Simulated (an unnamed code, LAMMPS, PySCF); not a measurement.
## Lattice parameter a of diamond-structure Si: levels of theory against measurement

Reference value: 5.421 Å (measured, static lattice: zero-point anharmonic expansion removed; as tabulated in Mejia-Rodriguez and Trickey (2018), arXiv:1807.09216).

```tsv
level (code)	value (Å)	error (%)
SNAP Si_Zuo_JPCA2020.quadratic.snap (LAMMPS)	5.464	+0.79
PBE (unnamed code)	5.470	+0.90
r²SCAN (unnamed code)	5.444	+0.42
Hartree–Fock (unnamed code)	5.506	+1.57
MP2 (PySCF)	5.403 ± 0.02	-0.33
```

Leaving aside SNAP Si_Zuo_JPCA2020.quadratic.snap (it is trained on DFT data, so it is no independent level of theory): Once the reference is moved by up to 0.11 % (a margin picked here for doubts on the reference and the settings) and values within 0.10 % count as equal, the nearest can be MP2 (-0.33 %) or r²SCAN (+0.42 %). Among them Hartree–Fock (+1.57 %) misses by most. Within 2 %: PBE, r²SCAN, Hartree–Fock, MP2.

A ± on a computed value is a rough bar: the spread of its extrapolation, a floor set from checks against published values, or a statistical error. Cutoffs and k meshes differ between the levels. The unnamed code's density-functional and Hartree–Fock values are scalar-relativistic unless marked +SOC, with PAW data made under PBE.

Machine-learned potentials (SNAP Si_Zuo_JPCA2020.quadratic.snap) are trained on DFT data: a solid inside that data is no test of them.

Differences are worked out from the printed values.

The unnamed code is an electronic-structure program.
